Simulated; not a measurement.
# AlBH (quartet): the correlation ladder at distance B1–H3 = 2.561 Å, 6-31G, part 2 of 2

Gaussian basis; 6-31G, core rule «outside noble gas», up to 6 orbitals frozen. The steps go on from the part before.

### Step 11. CCSDTQ on UHF

The input, in.yaml:

```yaml
crystal:
  periodic: [false, false, false]
  atoms:
    - {symbol: B, position_ang: [0.000000, 0.000000, -0.206733]}
    - {symbol: Al, position_ang: [0.000000, 0.000000, -2.147533]}
    - {symbol: H, position_ang: [0.000000, 0.000000, 2.354267]}
basis:
  gaussian: {orbitals: 6-31G}
magnetization: {spin_polarized: true, initial_magnetization: 3}
correlation: {method: ccsdtq, electrons: outside_noble_gas}
```

The run is started by

```console
$ dft run in.yaml --threads 1 --pin off --events-out ev --progress --plain --max-ram 2393MiB
```

Output, shortened:

```text
Functional definition: HF
  name "HF"
  cite "Fock, Z. Phys. 61, 126 (1930) doi:10.1007/BF01340294"
  parent pbe
[...]
496 factors; integrals over basis functions are off by at most 1.8e-7 eV
[...]
mean field -7262.87368794 eV, -266.9056850793 hartree, gradient 1.1e-6 eV, S^2 4.634561; 28 other end points of the search recorded, 0 dependent functions left out
determinant -7262.87368794 eV, -266.9056850793 hartree, with singles and doubles -7264.73974073 eV, -266.9742612544 hartree
determinant -7262.69662547 eV, -266.8991781534 hartree, with singles and doubles -7264.91634146 eV, -266.9807512115 hartree
determinant -7262.49977623 eV, -266.8919440775 hartree, with singles and doubles -7265.01373199 eV, -266.9843302474 hartree
determinant -7262.23826313 eV, -266.8823336481 hartree, with singles and doubles -7264.33544860 eV, -266.9594037928 hartree
[...]
determinant -7262.87368794 eV, -266.9056850793 hartree, with singles and doubles -7264.89182014 eV, -266.9798500696 hartree
determinant -7262.69662547 eV, -266.8991781534 hartree, with singles and doubles -7265.00634015 eV, -266.9840586025 hartree
determinant -7262.49977623 eV, -266.8919440775 hartree, with singles and doubles -7265.08687343 eV, -266.9870181459 hartree
determinant -7262.20769347 eV, -266.8812102340 hartree, with singles and doubles -7265.11346412 eV, -266.9879953356 hartree
6 core orbitals not correlated: weight in the atoms' cores, before any rotation towards them, 1.000 or more for the frozen orbitals, at most 0.000 for the correlated occupied ones
reference -7262.20769347 eV, -266.8812102340 hartree; 5, 2 occupied and 13, 16 virtual orbitals, 496 factors
second order -1.91862769 eV of doubles, -0.00000000 eV of singles
cycle   1  -2.35982248 eV  change   -4.4e-1 eV  update   1.2e-1
[...]
cycle  34  -3.18175406 eV  change    7.9e-8 eV  update   2.2e-7
Total energy: -7265.38944754 eV, -266.9981375391 hartree
```

Wall time 23 s (1 thread of Arm Neoverse V1, shared host).

From the report: ⟨S²⟩ of the determinant 3.820 (pure quartet: 3.75); correlation -3.1818 eV; T1 0.082; largest double amplitude 0.29.

### Step 12. CASSCF and MRCISD+Q, 5 electrons in 5 orbitals

Changes to in.yaml since step 11:

```diff
@@ -8,3 +8,3 @@
   gaussian: {orbitals: 6-31G}
-magnetization: {spin_polarized: true, initial_magnetization: 3}
-correlation: {method: ccsdtq, electrons: outside_noble_gas}
+magnetization: {spin_polarized: false, initial_magnetization: 3}
+correlation: {method: fic_mrcisd_q, electrons: outside_noble_gas, active_space: {window: {electrons: 5, orbitals: 5}}}
```

The command is unchanged.

Output, shortened:

```text
Functional definition: HF
  name "HF"
  cite "Fock, Z. Phys. 61, 126 (1930) doi:10.1007/BF01340294"
  parent pbe
[...]
296 factors; integrals over basis functions are off by at most 1.0e-4 eV
[...]
mean field -7262.23896886 eV, -266.8823595832 hartree, gradient 3.1e-6 eV, S^2 3.750000; 16 other end points of the search recorded, 0 dependent functions left out
reference -7262.21345024 eV, -266.8814217913 hartree; 11, 8 occupied and 13, 16 virtual orbitals, 296 factors
state -7263.15266188 eV, -266.9159371825 hartree
contracted CI cycle   1: correlation 0.00000000 eV, 0.0000000000 hartree, residual 7.39e0 eV
contracted CI cycle   2: correlation -1.76501207 eV, -0.0648629972 hartree, residual 1.65e0 eV
contracted CI cycle   3: correlation -1.87772945 eV, -0.0690052845 hartree, residual 6.11e-1 eV
contracted CI cycle   4: correlation -1.89111824 eV, -0.0694973134 hartree, residual 2.40e-1 eV
contracted CI cycle   5: correlation -1.89347526 eV, -0.0695839324 hartree, residual 9.57e-2 eV
contracted CI cycle   6: correlation -1.89388087 eV, -0.0695988382 hartree, residual 3.57e-2 eV
contracted CI cycle   7: correlation -1.89393015 eV, -0.0696006493 hartree, residual 1.62e-2 eV
contracted CI cycle   8: correlation -1.89393879 eV, -0.0696009669 hartree, residual 6.64e-3 eV
contracted CI cycle   9: correlation -1.89394016 eV, -0.0696010171 hartree, residual 2.29e-3 eV
contracted CI cycle  10: correlation -1.89394032 eV, -0.0696010232 hartree, residual 7.14e-4 eV
state -7263.15266188 eV, -266.9159371825 hartree; corrected -7265.21400659 eV, -266.9916902031 hartree
Total energy: -7265.21400659 eV, -266.9916902031 hartree
```

Wall time 1.2 s (1 thread of Arm Neoverse V1, shared host).

From the report: 11 determinants; active occupations 1.57, 1.01, 1.00, 1.00, 0.42.

### Step 13. CASSCF and NEVPT2, 5 electrons in 5 orbitals

Changes to in.yaml since step 12:

```diff
@@ -9,2 +9,2 @@
 magnetization: {spin_polarized: false, initial_magnetization: 3}
-correlation: {method: fic_mrcisd_q, electrons: outside_noble_gas, active_space: {window: {electrons: 5, orbitals: 5}}}
+correlation: {method: sc_nevpt2, electrons: outside_noble_gas, active_space: {window: {electrons: 5, orbitals: 5}}}
```

Launched as before.

Output, shortened:

```text
Functional definition: HF
  name "HF"
  cite "Fock, Z. Phys. 61, 126 (1930) doi:10.1007/BF01340294"
  parent pbe
[...]
296 factors; integrals over basis functions are off by at most 1.0e-4 eV
[...]
mean field -7262.23896886 eV, -266.8823595832 hartree, gradient 3.1e-6 eV, S^2 3.750000; 16 other end points of the search recorded, 0 dependent functions left out
reference -7262.21345024 eV, -266.8814217913 hartree; 11, 8 occupied and 13, 16 virtual orbitals, 296 factors
state -7263.15266188 eV, -266.9159371825 hartree
state -7263.15266188 eV, -266.9159371825 hartree; corrected -7264.55489876 eV, -266.9674684372 hartree
Total energy: -7264.55489876 eV, -266.9674684372 hartree
```

Wall time 0.81 s (1 thread of Arm Neoverse V1, shared host).

From the report: 11 determinants; active occupations 1.57, 1.01, 1.00, 1.00, 0.42.

### Step 14. CASSCF and MRCISD+Q, 7 electrons in 9 orbitals

Changes to in.yaml since step 13:

```diff
@@ -9,2 +9,2 @@
 magnetization: {spin_polarized: false, initial_magnetization: 3}
-correlation: {method: sc_nevpt2, electrons: outside_noble_gas, active_space: {window: {electrons: 5, orbitals: 5}}}
+correlation: {method: fic_mrcisd_q, electrons: outside_noble_gas, active_space: {window: {electrons: 7, orbitals: 9}, shells: [{species: Al, l: s, shell: 3}, {species: Al, l: p, shell: 3}, {species: B, l: s, shell: 2}, {species: B, l: p, shell: 2}, {species: H, l: s, shell: 1}]}}
```

Launched as before.

Output, shortened:

```text
Functional definition: HF
  name "HF"
  cite "Fock, Z. Phys. 61, 126 (1930) doi:10.1007/BF01340294"
  parent pbe
[...]
496 factors; integrals over basis functions are off by at most 1.8e-7 eV
[...]
mean field -7262.23907541 eV, -266.8823634988 hartree, gradient 3.3e-6 eV, S^2 3.750000; 16 other end points of the search recorded, 0 dependent functions left out
reference -7262.23907541 eV, -266.8823634988 hartree; 11, 8 occupied and 13, 16 virtual orbitals, 496 factors
state -7264.81986280 eV, -266.9772056863 hartree
contracted CI cycle   1: correlation 0.00000000 eV, 0.0000000000 hartree, residual 4.30e0 eV
contracted CI cycle   2: correlation -0.52995725 eV, -0.0194755695 hartree, residual 9.56e-1 eV
contracted CI cycle   3: correlation -0.55281584 eV, -0.0203156075 hartree, residual 2.29e-1 eV
contracted CI cycle   4: correlation -0.55410221 eV, -0.0203628805 hartree, residual 5.58e-2 eV
contracted CI cycle   5: correlation -0.55417751 eV, -0.0203656478 hartree, residual 1.47e-2 eV
contracted CI cycle   6: correlation -0.55418249 eV, -0.0203658310 hartree, residual 3.98e-3 eV
contracted CI cycle   7: correlation -0.55418288 eV, -0.0203658452 hartree, residual 9.71e-4 eV
state -7264.81986280 eV, -266.9772056863 hartree; corrected -7265.38496298 eV, -266.9979727346 hartree
Total energy: -7265.38496298 eV, -266.9979727346 hartree
Checks for a lower state left out: starts, orbital_swaps
```

It took 4.1 s on 1 thread of Arm Neoverse V1, shared host; peak memory 0.31 GiB.

From the report: 1,184 determinants; active occupations 1.95, 1.68, 1.01, 0.97, 0.97, 0.30, 0.06, 0.06, 0.02.

### Step 15. CASSCF and NEVPT2, 7 electrons in 9 orbitals

The input, in.yaml:

```yaml
crystal:
  periodic: [false, false, false]
  atoms:
    - {symbol: B, position_ang: [0.000000, 0.000000, -0.206733]}
    - {symbol: Al, position_ang: [0.000000, 0.000000, -2.147533]}
    - {symbol: H, position_ang: [0.000000, 0.000000, 2.354267]}
basis:
  gaussian: {orbitals: 6-31G}
magnetization: {spin_polarized: false, initial_magnetization: 3}
correlation: {method: sc_nevpt2, electrons: outside_noble_gas, active_space: {window: {electrons: 7, orbitals: 9}, shells: [{species: Al, l: s, shell: 3}, {species: Al, l: p, shell: 3}, {species: B, l: s, shell: 2}, {species: B, l: p, shell: 2}, {species: H, l: s, shell: 1}]}}
```

Launched as before.

Output, shortened:

```text
Functional definition: HF
  name "HF"
  cite "Fock, Z. Phys. 61, 126 (1930) doi:10.1007/BF01340294"
  parent pbe
[...]
496 factors; integrals over basis functions are off by at most 1.8e-7 eV
[...]
mean field -7262.23907541 eV, -266.8823634988 hartree, gradient 3.3e-6 eV, S^2 3.750000; 16 other end points of the search recorded, 0 dependent functions left out
reference -7262.23907541 eV, -266.8823634988 hartree; 11, 8 occupied and 13, 16 virtual orbitals, 496 factors
state -7264.81986280 eV, -266.9772056863 hartree
state -7264.81986280 eV, -266.9772056863 hartree; corrected -7265.22243213 eV, -266.9919998361 hartree
Total energy: -7265.22243213 eV, -266.9919998361 hartree
Checks for a lower state left out: starts, orbital_swaps
```

It took 2.8 s on 1 thread of Arm Neoverse V1, shared host.

From the report: 1,184 determinants; active occupations 1.95, 1.68, 1.01, 0.97, 0.97, 0.30, 0.06, 0.06, 0.02.

### Step 16. Full CI

The input, in.yaml:

```yaml
crystal:
  periodic: [false, false, false]
  atoms:
    - {symbol: B, position_ang: [0.000000, 0.000000, -0.206733]}
    - {symbol: Al, position_ang: [0.000000, 0.000000, -2.147533]}
    - {symbol: H, position_ang: [0.000000, 0.000000, 2.354267]}
basis:
  gaussian: {orbitals: 6-31G}
magnetization: {spin_polarized: false, initial_magnetization: 3}
correlation: {method: fci, electrons: outside_noble_gas}
```

Launched as before.

Output, shortened:

```text
Functional definition: HF
  name "HF"
  cite "Fock, Z. Phys. 61, 126 (1930) doi:10.1007/BF01340294"
  parent pbe
[...]
496 factors; integrals over basis functions are off by at most 1.8e-7 eV
[...]
mean field -7262.23907541 eV, -266.8823634988 hartree, gradient 3.3e-6 eV, S^2 3.750000; 16 other end points of the search recorded, 0 dependent functions left out
[...]
determinant -7262.21355976 eV, -266.8814258162 hartree, with singles and doubles -7264.33356699 eV, -266.9593346446 hartree
determinant -7262.20514809 eV, -266.8811166928 hartree, with singles and doubles -7265.06538096 eV, -266.9862283121 hartree
determinant -7260.25690102 eV, -266.8095199336 hartree, with singles and doubles -7262.62202434 eV, -266.8964366124 hartree
determinant -7259.73759491 eV, -266.7904357860 hartree, with singles and doubles -7262.62038421 eV, -266.8963763387 hartree
unrestricted determinant -7262.69662547 eV, -266.8991781533 hartree, S^2 4.3501
6 core orbitals not correlated: weight in the atoms' cores, before any rotation towards them, 1.000 or more for the frozen orbitals, at most 0.000 for the correlated occupied ones
reference -7262.21355976 eV, -266.8814258162 hartree; 5, 2 occupied and 13, 16 virtual orbitals, 496 factors
state -7265.39090106 eV, -266.9981909552 hartree
6 core orbitals not correlated: weight in the atoms' cores, before any rotation towards them, 1.000 or more for the frozen orbitals, at most 0.000 for the correlated occupied ones
state -7265.39172492 eV, -266.9982212314 hartree
Total energy: -7265.39172492 eV, -266.9982212314 hartree
```

Wall time 18 s (1 thread of Arm Neoverse V1, shared host).

From the report: 331,072 determinants, symmetry A2.

### Step 17. Natural occupations

Natural occupations of the FCI state about the gap (report; correlated orbitals 1 to 10): 1.943, 1.691, 1.004, 0.964, 0.964, 0.269, 0.058, 0.058, 0.023, 0.006. The count of effectively unpaired electrons, Σ n²(2 − n)², is 3.52; a single determinant of this spin has 3.

### Step 18. The ladder

The yardstick is full CI for this spin, exact in this basis with these frozen cores. Rows without a time come out of other runs: HF, MP2 and CCSD of CCSD(T), CCSDT of CCSDT(Q), CASSCF and MRCISD of the multireference runs.

Differences are taken before rounding.

```
          method  energy from the lowest RHF (kJ/mol)  from FCI (kJ/mol)    time
            RMP2                               -147.0             +157.2        
            UMP2                               -182.1             +122.1        
            CISD                               -243.8              +60.4   1.1 s
           RCCSD                               -269.2              +35.0        
           UCCSD                               -277.3              +26.9        
        RCCSD(T)                               -297.3               +6.9   3.3 s
        UCCSD(T)                               -294.6               +9.6   2.6 s
         BCCD(T)                               -294.2              +10.0   3.5 s
          RCCSDT                               -301.0               +3.2        
          UCCSDT                               -301.4               +2.8        
          CISDTQ                               -303.3               +0.9   8.5 s
       RCCSDT(Q)                               -303.6               +0.6     6 s
       UCCSDT(Q)                               -303.4               +0.8     5 s
         RCCSDTQ                               -303.9               +0.3    23 s
         UCCSDTQ                               -304.0               +0.2    23 s
     CASSCF pair                                -88.2             +216.0        
     NEVPT2 pair                               -223.5              +80.7  0.81 s
     MRCISD pair                               -270.9              +33.3        
   MRCISD+Q pair                               -287.0              +17.1   1.2 s
  CASSCF valence                               -249.0              +55.2        
  NEVPT2 valence                               -287.9              +16.3   2.8 s
  MRCISD valence                               -302.5               +1.7        
MRCISD+Q valence                               -303.5               +0.7   4.1 s
             FCI                               -304.2                  0    18 s
```

Among the levels timed on like hardware and quicker than the yardstick, those that no quicker one beats, quickest first: NEVPT2 pair (0.81 s, +80.7 kJ/mol); CISD (1.1 s, +60.4 kJ/mol); MRCISD+Q pair (1.2 s, +17.1 kJ/mol); UCCSD(T) (2.6 s, +9.6 kJ/mol); RCCSD(T) (3.3 s, +6.9 kJ/mol); MRCISD+Q valence (4.1 s, +0.7 kJ/mol); RCCSDT(Q) (6 s, +0.6 kJ/mol).

Left out of the table: RHF, UHF (another determinant or state than the rows shown).


### Step 19. Summary of results

What follows sums up all 2 parts.

```
                         quantity                                                                                             value
         FCI below the RHF energy                                                                                        -3.1528 eV
                    RMP2 from FCI                                                                                     +157.2 kJ/mol
                    UMP2 from FCI                                                                                     +122.1 kJ/mol
                   RCCSD from FCI                                                                                      +35.0 kJ/mol
                RCCSD(T) from FCI                                                                                       +6.9 kJ/mol
                UCCSD(T) from FCI                                                                                       +9.6 kJ/mol
               RCCSDT(Q) from FCI                                                                                       +0.6 kJ/mol
               UCCSDT(Q) from FCI                                                                                       +0.8 kJ/mol
             NEVPT2 pair from FCI                                                                                      +80.7 kJ/mol
           MRCISD+Q pair from FCI                                                                                      +17.1 kJ/mol
          NEVPT2 valence from FCI                                                                                      +16.3 kJ/mol
levels within 1 kcal/mol (43 meV)  RCCSDT, UCCSDT, CISDTQ, RCCSDT(Q), UCCSDT(Q), RCCSDTQ, UCCSDTQ, MRCISD valence, MRCISD+Q valence
                    T1 diagnostic                                                                                             0.077
   effectively unpaired electrons                                                                                              3.52
```

**Reading.** RCCSD(T) lands +6.9 kJ/mol from the yardstick (2.3 % of the correlation energy). CCSD(T) misses by +6.9 kJ/mol on the restricted determinant and by +9.6 kJ/mol on the unrestricted one; the two need not hold the same state or core. The occupations show some static correlation. Of the multireference levels listed MRCISD+Q valence comes nearest in total energy (+0.7 kJ/mol), which doesn't show that its space is the better one. Coupled cluster took another determinant than the lowest Hartree-Fock one. These misses are within one basis, not against nature; the frozen cores of restricted and unrestricted runs differ, which can shift their rows.

RCCSDT(Q) reaches 0.6 kJ/mol from the reference in 6 s, where FCI took 18 s; the quickest level in the cost chart, NEVPT2 pair, takes 0.81 s and misses by 80.7 kJ/mol.
